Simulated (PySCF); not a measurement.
# BOF (fluoro(oxo)borane) at PBE/STO-3G

What is the vertical singlet–triplet gap of BOF (fluoro(oxo)borane) at PBE/STO-3G? 

Program for the calculation: PySCF 2.14.0.

11 further runs of the same task are left out: 5 that didn't finish, 6 set aside as unsound or not needed.

## Step 1: The molecule

BOF: 3 atoms, total charge 0, spin state singlet. SMILES: `O=BF`. Geometry: relaxed at PBE0-D4/def2-TZVP.

Bond lengths: O1–B2 1.206 Å, B2–F3 1.282 Å. Angles: O1–B2–F3 180.0°.

## Step 2: The energy at PBE/STO-3G

The input, run.py:

```python
# O=BF
from pyscf import gto, dft

molecule = gto.Mole()
molecule.atom = '''
O      1.857790    -1.067884     0.906880
B      0.038361    -0.021921     0.018708
F     -1.896151     1.089994    -0.925588
'''
molecule.basis = 'sto-3g'
molecule.verbose = 4
molecule.unit = 'bohr'
molecule.max_memory = 1860
molecule.build()

myscf = dft.RKS(molecule, xc='pbe')
myscf.conv_tol = 1e-10
myscf.grids.level = 5
myscf.kernel()
if not myscf.converged:
    myscf = myscf.newton().run(myscf.mo_coeff, myscf.mo_occ)

etot = myscf.e_tot
print('E(%s) = %.9f' % ('PBE', etot))
```

Run with:

```console
$ OMP_NUM_THREADS=1 python run.py
```

Output:

```text
PySCF version 2.14.0

[INPUT] num. atoms = 3
[INPUT] num. electrons = 22
[INPUT] charge = 0
[INPUT] spin (= nelec alpha-beta = 2S) = 0
[INPUT] symmetry False subgroup None
[INPUT] Mole.unit = bohr
[INPUT] Symbol           X                Y                Z      unit          X                Y                Z       unit  Magmom
[INPUT]  1 O      0.983100130675  -0.565099876706   0.479900229039 AA    1.857790000000  -1.067884000000   0.906880000000 Bohr   0.0
[INPUT]  2 B      0.020299766988  -0.011600093641   0.009899847262 AA    0.038361000000  -0.021921000000   0.018708000000 Bohr   0.0
[INPUT]  3 F     -1.003399897663   0.576799984840  -0.489800076301 AA   -1.896151000000   1.089994000000  -0.925588000000 Bohr   0.0

nuclear repulsion = 51.4389485189899
number of shells = 9
number of NR pGTOs = 45
number of NR cGTOs = 15
basis = sto-3g
ecp = {}

******** <class 'pyscf.dft.rks.RKS'> ********
method = RKS
initial guess = minao
damping factor = 0
level_shift factor = 0
DIIS = <class 'pyscf.scf.diis.CDIIS'>
diis_start_cycle = 1
diis_space = 8
diis_damp = 0
SCF conv_tol = 1e-10
SCF conv_tol_grad = None
SCF max_cycles = 50
direct_scf = True
direct_scf_tol = 1e-13
XC library pyscf.dft.libxc version 7.0.0
    S. Lehtola, C. Steigemann, M. J.T. Oliveira, and M. A.L. Marques.,  SoftwareX 7, 1–5 (2018)
XC functionals = pbe
    J. P. Perdew, K. Burke, and M. Ernzerhof.,  Phys. Rev. Lett. 77, 3865 (1996)
    J. P. Perdew, K. Burke, and M. Ernzerhof.,  Phys. Rev. Lett. 78, 1396 (1997)
    J. P. Perdew, K. Burke, and M. Ernzerhof.,  Phys. Rev. Lett. 77, 3865 (1996)
    J. P. Perdew, K. Burke, and M. Ernzerhof.,  Phys. Rev. Lett. 78, 1396 (1997)
radial grids:
    Treutler-Ahlrichs [JCP 102, 346 (1995); DOI:10.1063/1.469408] (M4) radial grids

becke partition: Becke, JCP 88, 2547 (1988); DOI:10.1063/1.454033
pruning grids: <function nwchem_prune>
grids dens level: 5
symmetrized grids: False
atomic radii adjust function: <function treutler_atomic_radii_adjust>
small_rho_cutoff = 0
Set gradient conv threshold to 1e-05
Initial guess from minao.
tot grids = 130016
init E= -197.295762374432
  HOMO = -0.37372433870373  LUMO = 0.0627896423143159  gap/eV = 11.87815
cycle= 1 E= -196.786507691127  delta_E= 0.509  |g|= 0.761  |ddm|= 2.67
  HOMO = -0.0272873064880319  LUMO = 0.203576777566034  gap/eV = 6.28213
cycle= 2 E= -194.598451001062  delta_E= 2.19  |g|=  2.9  |ddm|= 3.61
  HOMO = -0.134402653315537  LUMO = 0.167651904540622  gap/eV = 8.21932
cycle= 3 E= -196.91261791237  delta_E= -2.31  |g|= 0.535  |ddm|= 2.99
  HOMO = -0.162431757711257  LUMO = 0.174943456547725  gap/eV = 9.18045
cycle= 4 E= -196.985205876801  delta_E= -0.0726  |g|= 0.146  |ddm|= 0.656
  HOMO = -0.172095749150355  LUMO = 0.165361099958892  gap/eV = 9.18267
cycle= 5 E= -196.990872720574  delta_E= -0.00567  |g|= 0.0306  |ddm|= 0.123
  HOMO = -0.17392940721401  LUMO = 0.164925339371193  gap/eV = 9.22071
cycle= 6 E= -196.991119878702  delta_E= -0.000247  |g|= 0.00714  |ddm|= 0.0242
  HOMO = -0.174397776019502  LUMO = 0.164735232100978  gap/eV = 9.22828
cycle= 7 E= -196.991134138539  delta_E= -1.43e-05  |g|= 9.44e-05  |ddm|= 0.00705
  HOMO = -0.174404123649599  LUMO = 0.164730743692995  gap/eV = 9.22833
cycle= 8 E= -196.991134141104  delta_E= -2.57e-09  |g|= 8.49e-06  |ddm|= 0.000108
  HOMO = -0.174403795132584  LUMO = 0.164730877026813  gap/eV = 9.22832
cycle= 9 E= -196.991134141125  delta_E= -2.11e-11  |g|= 2.82e-07  |ddm|= 9.19e-06
  HOMO = -0.174403875671299  LUMO = 0.164730860520609  gap/eV = 9.22833
Extra cycle  E= -196.991134141125  delta_E= 2.84e-13  |g|= 8.33e-07  |ddm|= 1.11e-06
converged SCF energy = -196.991134141125
E(PBE) = -196.991134141
```

It took 2.5 s on 1 thread of Intel Xeon Platinum 8259CL at 2.50GHz (Skylake/Cascade Lake), shared host; peak memory 0.18 GiB.

## Step 3: The triplet, same level

The input, calc.py:

```python
from pyscf import gto, dft

molecule = gto.Mole()
molecule.atom = 'O 0.983100 -0.565100 0.479900; B 0.020300 -0.011600 0.009900; F -1.003400 0.576800 -0.489800'
molecule.verbose = 4
molecule.spin = 2
molecule.basis = 'sto-3g'
molecule.max_memory = 1860
molecule.build()

mf = dft.UKS(molecule, xc='pbe')
mf.conv_tol = 1e-10
mf.grids.level = 5
mf.kernel()
if not mf.converged:
    mf = mf.newton().run(mf.mo_coeff, mf.mo_occ)

etot = mf.e_tot
print(f'total energy: {etot:.8f} hartree')
```

Run with:

```console
$ OMP_NUM_THREADS=1 python calc.py
```

Output:

```text
PySCF version 2.14.0

[INPUT] num. atoms = 3
[INPUT] num. electrons = 22
[INPUT] charge = 0
[INPUT] spin (= nelec alpha-beta = 2S) = 2
[INPUT] symmetry False subgroup None
[INPUT] Mole.unit = angstrom
[INPUT] Symbol           X                Y                Z      unit          X                Y                Z       unit  Magmom
[INPUT]  1 O      0.983100000000  -0.565100000000   0.479900000000 AA    1.857789753060  -1.067884232992   0.906879567179 Bohr   0.0
[INPUT]  2 B      0.020300000000  -0.011600000000   0.009900000000 AA    0.038361440329  -0.021920823045   0.018708288633 Bohr   0.0
[INPUT]  3 F     -1.003400000000   0.576800000000  -0.489800000000 AA   -1.896151193389   1.089994028649  -0.925587855812 Bohr   0.0

nuclear repulsion = 51.4389501540037
number of shells = 9
number of NR pGTOs = 45
number of NR cGTOs = 15
basis = sto-3g
ecp = {}

******** <class 'pyscf.dft.uks.UKS'> ********
method = UKS
initial guess = minao
damping factor = 0
level_shift factor = 0
DIIS = <class 'pyscf.scf.diis.CDIIS'>
diis_start_cycle = 1
diis_space = 8
diis_damp = 0
SCF conv_tol = 1e-10
SCF conv_tol_grad = None
SCF max_cycles = 50
direct_scf = True
direct_scf_tol = 1e-13
number electrons alpha = 12  beta = 10
XC library pyscf.dft.libxc version 7.0.0
    S. Lehtola, C. Steigemann, M. J.T. Oliveira, and M. A.L. Marques.,  SoftwareX 7, 1–5 (2018)
XC functionals = pbe
    J. P. Perdew, K. Burke, and M. Ernzerhof.,  Phys. Rev. Lett. 77, 3865 (1996)
    J. P. Perdew, K. Burke, and M. Ernzerhof.,  Phys. Rev. Lett. 78, 1396 (1997)
    J. P. Perdew, K. Burke, and M. Ernzerhof.,  Phys. Rev. Lett. 77, 3865 (1996)
    J. P. Perdew, K. Burke, and M. Ernzerhof.,  Phys. Rev. Lett. 78, 1396 (1997)
radial grids:
    Treutler-Ahlrichs [JCP 102, 346 (1995); DOI:10.1063/1.469408] (M4) radial grids

becke partition: Becke, JCP 88, 2547 (1988); DOI:10.1063/1.454033
pruning grids: <function nwchem_prune>
grids dens level: 5
symmetrized grids: False
atomic radii adjust function: <function treutler_atomic_radii_adjust>
small_rho_cutoff = 0
Set gradient conv threshold to 1e-05
tot grids = 130016
init E= -197.295762480426

[... the frontier-level lines of each cycle are left out ...]



cycle= 1 E= -196.624420546102  delta_E= 0.671  |g|= 0.219  |ddm|= 2.28


cycle= 2 E= -196.459068556656  delta_E= 0.165  |g|= 0.547  |ddm|= 2.33


cycle= 3 E= -196.675479984104  delta_E= -0.216  |g|= 0.11  |ddm|= 1.25


cycle= 4 E= -196.66908105692  delta_E= 0.0064  |g|= 0.144  |ddm|= 0.434


cycle= 5 E= -196.68523139044  delta_E= -0.0162  |g|= 0.0306  |ddm|= 0.165


cycle= 6 E= -196.685968482787  delta_E= -0.000737  |g|= 0.00281  |ddm|= 0.04


cycle= 7 E= -196.685975692735  delta_E= -7.21e-06  |g|= 0.000287  |ddm|= 0.0112


cycle= 8 E= -196.685975998135  delta_E= -3.05e-07  |g|= 7.36e-05  |ddm|= 0.00408


cycle= 9 E= -196.685976011134  delta_E= -1.3e-08  |g|= 8.32e-06  |ddm|= 0.000621


cycle= 10 E= -196.6859760112  delta_E= -6.61e-11  |g|= 4.71e-06  |ddm|= 8.6e-05


Extra cycle  E= -196.685976011175  delta_E= 2.49e-11  |g|= 5.81e-06  |ddm|= 9.53e-05
converged SCF energy = -196.685976011175  <S^2> = 2.0014227  2S+1 = 3.0009483
total energy: -196.68597601 hartree
```

Wall time 4.2 s (1 thread of Intel Xeon Platinum 8259CL at 2.50GHz (Skylake/Cascade Lake), shared host); peak memory 0.19 GiB.

## Step 4: Results

At PBE/STO-3G:

```
                                        quantity          value
                           singlet: total energy  -196.99113 Eh
                          singlet: dipole moment         1.57 D
                            singlet: HOMO energy       -4.75 eV
                            singlet: LUMO energy        4.48 eV
                          singlet: HOMO–LUMO gap        9.23 eV
                           triplet: total energy  -196.68598 Eh
                          triplet: dipole moment         0.81 D
                                   triplet: ⟨S²⟩          2.001
vertical energy of the triplet above the singlet       8.304 eV
```

At this shape the triplet lies 8.30 eV (191 kcal/mol) above the singlet. In a minimal basis such a difference can be off by several eV, whatever the method.
